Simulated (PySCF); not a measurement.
# A diatomic session: Cl₂

What are the lowest state that PBE0 finds, the bond length, vibrational wavenumber and bond energy of Cl₂, and how much do these hang on the method?

Method: Cl def2-TZVPP, no relativity; program: PySCF 2.14.0.

## Step 1: Input

A driver script around PySCF takes these settings:

* atoms: Cl, Cl
* charge: 0
* basis: Cl def2-TZVPP
* Hamiltonian: no relativity
* basis functions: 84
* electrons treated: 34
* masses in u: 34.9689, 34.9689
* levels: PBE0, PBE, r²SCAN, M06-L, PW91, revPBE, B97-3, ωB97X, HF, MP2, SCS-MP2, CCSD, CCSD(T)
* grid: 80 radial by 434 angular points
* occupations: held fixed by the projection of orbital angular momentum
* dissociation limit: Cl + Cl, each in its ground configuration
* starting distance in angstrom: 1.940
* values of 2S to try: 0, 2

Started as:

```
> OMP_NUM_THREADS=1 python dia.py task.json out
```

Further steps of the session: First curve: PBE0; Other states along the same grid; PBE (GGA); r²SCAN (meta-GGA); M06-L (meta-GGA); PW91; revPBE (GGA); B97-3 (global hybrid GGA); ωB97X (range-separated hybrid); RHF (mean field); MP2 and coupled cluster.

**Question.** What will these runs give? Wanted: for each run, Re; ωe; De.

**Answer**, as computed:

Lowest PBE0 solution found, without spin–orbit coupling: ¹Σg⁺ (singlet), closed shell. State 2 has its PBE0 minimum 1.98 eV higher. The other levels ran on the lowest alone.

| level | Re (Å) | ωe (cm⁻¹) | De (eV) |
| --- | --- | --- | --- |
| RHF | 1.978 | 613 | 0.80 |
| RHF-MP2 | 1.988 | 578 | 2.50 |
| RHF-SCS-MP2 | 2.000 | 563 | 2.36 |
| RHF-CCSD | 2.001 | 562 | 2.13 |
| RHF-CCSD(T) | 2.009 | 546 | 2.30 |
| PBE | 2.008 | 540 | 2.84 |
| revPBE | 2.015 | 533 | 2.61 |
| PW91 | 2.010 | 538 | 2.85 |
| r²SCAN | 1.996 | 555 | 2.57 |
| M06-L | 1.976 | 579 | 2.66 |
| PBE0 | 1.982 | 579 | 2.58 |
| B97-3 | 1.999 | 567 | 2.57 |
| ωB97X | 1.977 | 599 | 2.48 |
| measured | 1.9879 | 559.72 | n/a |

De is counted to Cl + Cl in their ground configurations.

Measured values: Huber and Herzberg, Constants of Diatomic Molecules, 1979.

Differences from the measured constants:

| level | Re (mÅ) | ωe (%) |
| --- | --- | --- |
| RHF | -10 | +9.5 |
| RHF-MP2 | 0 | +3.2 |
| RHF-SCS-MP2 | +12 | +0.5 |
| RHF-CCSD | +13 | +0.4 |
| RHF-CCSD(T) | +21 | -2.5 |
| PBE | +20 | -3.5 |
| revPBE | +27 | -4.8 |
| PW91 | +22 | -3.8 |
| r²SCAN | +8 | -0.9 |
| M06-L | -12 | +3.5 |
| PBE0 | -6 | +3.4 |
| B97-3 | +11 | +1.3 |
| ωB97X | -11 | +7.0 |

Against the measured constants, the bond length is nearest at RHF-MP2 (0 mÅ) and farthest at revPBE (+27 mÅ); the wavenumber is nearest at RHF-CCSD (+0.4 %) and farthest at RHF (+9.5 %). Hartree–Fock falls on the short and stiff side, its usual fault. PBE gives a bond that is too long and too soft, as GGAs tend to. Among the levels with a De in the table, it runs from 0.80 eV (RHF) to 2.85 eV (PW91).

Correlated steps freeze 10 core orbitals.

**Sources of the measured values.**

From Huber and Herzberg, Constants of Diatomic Molecules, 1979, for the gas: bond length Re 1.9879 Å; harmonic wavenumber ωe 559.72 cm⁻¹.
